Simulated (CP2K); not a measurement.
# CO (carbon monoxide): B3LYP/6-31G(d) (spherical functions)

What is the vertical ionisation energy of CO (carbon monoxide) at B3LYP/6-31G* (spherical functions)? 

Program for the calculation: CP2K 2026.2.

8 further runs of the same task are left out: 8 that didn't finish.

**The experiment to reproduce.**

From NIST CCCBDB, for the gas: vertical ionisation energy 14.01 eV; dipole moment 0.11 D.

The runs below are set against these values where they give the same quantity.

### 1 Starting point

The species is CO (2 atoms), meant as a singlet with charge 0. SMILES: `[C-]#[O+]`. The shape is that of a PBE0-D4/def2-TZVP optimisation.

Bond lengths: C1–O2 1.123 Å.

### 2 The energy at B3LYP/6-31G(d) (spherical functions)

Contents of mol.inp:

```
&GLOBAL
    PROJECT_NAME mol
    RUN_TYPE ENERGY
    PRINT_LEVEL MEDIUM
&END GLOBAL
&FORCE_EVAL
    METHOD QS
    &DFT
        BASIS_SET_FILE_NAME ./6_31gs.basis
        POTENTIAL_FILE_NAME POTENTIAL
        # Quickstep
        &QS
            METHOD GAPW
            EPS_DEFAULT 1.0E-10
        &END QS
        # plane-wave cutoff in Ry
        &MGRID
            CUTOFF 280
            REL_CUTOFF 50
            NGRIDS 4
        &END MGRID
        # cluster boundary conditions
        &POISSON
            PERIODIC NONE
            POISSON_SOLVER MULTIPOLE
        &END POISSON
        &SCF
            SCF_GUESS ATOMIC
            EPS_SCF 1.0E-07
            MAX_SCF 80
            ADDED_MOS 3
            &DIAGONALIZATION
                ALGORITHM STANDARD
            &END DIAGONALIZATION
            &MIXING
                METHOD DIRECT_P_MIXING
                ALPHA 0.4
            &END MIXING
        &END SCF
        &XC
            &XC_FUNCTIONAL
                &HYB_GGA_XC_B3LYP
                &END HYB_GGA_XC_B3LYP
            &END XC_FUNCTIONAL
            &HF
                FRACTION 0.2
                &SCREENING
                    EPS_SCHWARZ 1.0E-10
                &END SCREENING
                &MEMORY
                    MAX_MEMORY 1050
                &END MEMORY
            &END HF
        &END XC
        # extra output
        &PRINT
            &MOMENTS
                PERIODIC F
                REFERENCE COM
                MAX_MOMENT 1
            &END MOMENTS
            &MO ON
                ENERGIES T
                OCCUPATION_NUMBERS T
                NDIGITS 6
                &EACH
                    QS_SCF 0
                &END EACH
                ADD_LAST NUMERIC
            &END MO
            &LOWDIN ON
            &END LOWDIN
            &HIRSHFELD OFF
            &END HIRSHFELD
        &END PRINT
    &END DFT
    &SUBSYS
        &CELL
            ABC 8 7.3 7.5
            PERIODIC NONE
        &END CELL
        &COORD
            SCALED T
            C    0.55998750   0.47875342   0.53296000
            O    0.44001250   0.52124658   0.46704000
        &END COORD
        &KIND C
            BASIS_SET 6-31Gs
            POTENTIAL ALL
            LEBEDEV_GRID 194
            RADIAL_GRID 100
        &END KIND
        &KIND O
            BASIS_SET 6-31Gs
            POTENTIAL ALL
            LEBEDEV_GRID 194
            RADIAL_GRID 100
        &END KIND
    &END SUBSYS
&END FORCE_EVAL
```

Started as:

```console
$ OMP_NUM_THREADS=1 cp2k.psmp -i mol.inp -o mol.out
```

What it wrote:

```text
CP2K| version string:                                       CP2K version 2026.2
[...]
 GLOBAL| Method name                                                        CP2K
[...]
 GLOBAL| Run type                                                         ENERGY
[...]
 DFT| Spin restricted Kohn-Sham (RKS) calculation                            RKS
 DFT| Multiplicity                                                             1
[...]
 DFT| Charge                                                                   0
[...]
 FUNCTIONAL| HYB_GGA_XC_B3LYP:
[...]
 QS| Method:                                                                GAPW
[...]
 QS| Density cutoff [a.u.]:                                                140.0
[...]
 QS| Relative density cutoff [a.u.]:                                        25.0
[...]
                             - Atoms:                                          2
[...]
                             - Spherical basis functions:                     28
[...]
 Number of electrons:                                                         14
[...]
     1 P_Mix/Diag. 0.40E+00    1.7     0.38616709      -113.5084316464 -1.14E+02
[...]
    12 DIIS/Diag.  0.40E-06    0.9     0.00000009      -113.3064503148 -4.19E-12
  *** SCF run converged in    12 steps ***
[...]
  Overlap energy of the core charge distribution:               0.00001575273517
  Self energy of the core charge distribution:               -102.02286684691975
  Core Hamiltonian energy:                                    -14.05170327407988
  Hartree energy:                                              21.18467390303347
  Exchange-correlation energy:                                 -4.35295797663743
  Hartree-Fock Exchange energy:                                -2.66702022902447
[...]
                     Mulliken Population Analysis
 #  Atom  Element  Kind  Atomic population                           Net charge
       1     C        1          5.854341                              0.145659
       2     O        2          8.145659                             -0.145659
 # Total charge                             14.000000                  0.000000
[...]
  Dipole moment [Debye]
    X= -0.9799079E-01 Y=  0.3197390E-01 Z= -0.5082437E-01  Total=      0.1149245
 ENERGY| Total FORCE_EVAL ( QS ) energy [hartree]           -113.306450314838770
[...]
```

It took 13 s on 1 thread of Intel Xeon Platinum 8259CL at 2.50GHz (Skylake/Cascade Lake), shared host; peak memory 0.37 GiB.

### 3 The doublet cation at the same level

Contents of molecule.xyz:

```xyz
2

C      0.479900    -0.155100     0.247200
O     -0.479900     0.155100    -0.247200
```

Contents of gas.inp:

```
&FORCE_EVAL
  METHOD Quickstep
  &DFT
    BASIS_SET_FILE_NAME ./6_31gs.basis
    POTENTIAL_FILE_NAME POTENTIAL
    CHARGE 1
    MULTIPLICITY 2
    UKS T
    &QS
      METHOD GAPW
      EPS_DEFAULT 1.0E-10
    &END QS
    &MGRID
      CUTOFF 280
      REL_CUTOFF 50
      NGRIDS 4
    &END MGRID
    &POISSON
      PERIODIC NONE
      POISSON_SOLVER MULTIPOLE
    &END POISSON
    &SCF
      SCF_GUESS ATOMIC
      EPS_SCF 1.0E-06
      MAX_SCF 40
      &OT
        MINIMIZER DIIS
        PRECONDITIONER FULL_ALL
      &END OT
      &OUTER_SCF
        EPS_SCF 1.0E-06
        MAX_SCF 5
      &END OUTER_SCF
    &END SCF
    &XC
      &XC_FUNCTIONAL
        &HYB_GGA_XC_B3LYP
        &END HYB_GGA_XC_B3LYP
      &END XC_FUNCTIONAL
      &HF
        FRACTION 0.2
        &SCREENING
          EPS_SCHWARZ 1.0E-10
        &END SCREENING
        &MEMORY
          MAX_MEMORY 1050
        &END MEMORY
      &END HF
    &END XC
    &PRINT
      &MOMENTS
        PERIODIC F
        REFERENCE COM
        MAX_MOMENT 1
      &END MOMENTS
      &MO_CUBES
        NLUMO 1
        NHOMO -1
        WRITE_CUBE F
      &END MO_CUBES
      &LOWDIN ON
      &END LOWDIN
      &HIRSHFELD OFF
      &END HIRSHFELD
    &END PRINT
  &END DFT
  &SUBSYS
    &CELL
      ABC 8 7.3 7.5
      PERIODIC NONE
    &END CELL
    &TOPOLOGY
      COORD_FILE_NAME molecule.xyz
      COORD_FILE_FORMAT XYZ
      &CENTER_COORDINATES
      &END CENTER_COORDINATES
    &END TOPOLOGY
    &KIND C
      BASIS_SET 6-31Gs
      POTENTIAL ALL
      LEBEDEV_GRID 194
      RADIAL_GRID 100
    &END KIND
    &KIND O
      BASIS_SET 6-31Gs
      POTENTIAL ALL
      LEBEDEV_GRID 194
      RADIAL_GRID 100
    &END KIND
  &END SUBSYS
&END FORCE_EVAL

&GLOBAL
  PROJECT gas
  RUN_TYPE ENERGY
  PRINT_LEVEL MEDIUM
&END GLOBAL
```

Started as:

```console
$ OMP_NUM_THREADS=1 cp2k.psmp gas.inp > gas.out
```

What it wrote:

```text
CP2K| version string:                                       CP2K version 2026.2
[...]
 GLOBAL| Method name                                                        CP2K
[...]
 GLOBAL| Run type                                                         ENERGY
[...]
 DFT| Spin unrestricted (spin-polarized) Kohn-Sham calculation               UKS
 DFT| Multiplicity                                                             2
[...]
 DFT| Charge                                                                   1
[...]
 FUNCTIONAL| HYB_GGA_XC_B3LYP:
[...]
 QS| Method:                                                                GAPW
[...]
 QS| Density cutoff [a.u.]:                                                140.0
[...]
 QS| Relative density cutoff [a.u.]:                                        25.0
[...]
                             - Atoms:                                          2
[...]
                             - Spherical basis functions:                     28
[...]
 Number of electrons:                                                          7
[...]
     1 OT DIIS     0.15E+00    2.3     0.30032159      -105.8145396192 -1.06E+02
[...]
    16 OT DIIS     0.15E+00    1.6     0.00000069      -112.7916681673  2.87E-09
  *** SCF run converged in    16 steps ***
[...]
  Overlap energy of the core charge distribution:               0.00001575274216
  Self energy of the core charge distribution:               -102.02286684691975
  Core Hamiltonian energy:                                    -14.56849519373743
  Hartree energy:                                              21.82899924648841
  Exchange-correlation energy:                                 -4.04504653485267
  Hartree-Fock Exchange energy:                                -2.59299608002018
[...]
                     Mulliken Population Analysis
 #  Atom  Element  Kind  Atomic population (alpha,beta) Net charge  Spin moment
       1     C        1         3.102896     2.035286     0.861818     1.067611
       2     O        2         3.897104     3.964714     0.138182    -0.067611
 # Total charge and spin        7.000000     6.000000     1.000000     1.000000
[...]
  Dipole moment [Debye]
    X=  0.2332395E+01 Y= -0.7550791E+00 Z=  0.1202655E+01  Total=      2.7306758
[...]
 HOMO - LUMO gap [eV] :    5.681239
 ENERGY| Total FORCE_EVAL ( QS ) energy [hartree]           -112.791668167313915
[...]
```

Wall time 91 s (1 thread of Intel Xeon Platinum 8259CL at 2.50GHz (Skylake/Cascade Lake), shared host); peak memory 0.42 GiB.

### 4 What came out

Level: B3LYP/6-31G* (spherical functions).

```
                                          quantity          value
                          singlet CO: total energy  -113.30645 Eh
                         singlet CO: dipole moment         0.11 D
                           singlet CO: HOMO energy      -10.04 eV
                           singlet CO: LUMO energy       -0.40 eV
                         singlet CO: HOMO–LUMO gap        9.63 eV
                      doublet cation: total energy  -112.79167 Eh
doublet cation: HOMO energy (highest over α and β)      -23.38 eV
 doublet cation: LUMO energy (lowest over α and β)      -17.69 eV
                              doublet cation: ⟨S²⟩          0.765
vertical ionisation energy (to the doublet cation)      14.008 eV
```

**Reading.** Removing an electron at fixed nuclei costs 14.01 eV (323 kcal/mol). The negative HOMO energy of the first species, 10.04 eV, lies 3.97 eV below that difference. The measured vertical value is 14.01 eV (NIST CCCBDB): this level is within 0.01 eV. At B3LYP/6-31G*: The measured dipole moment is 0.11 D (NIST CCCBDB); the computed value is within 0.01 D.
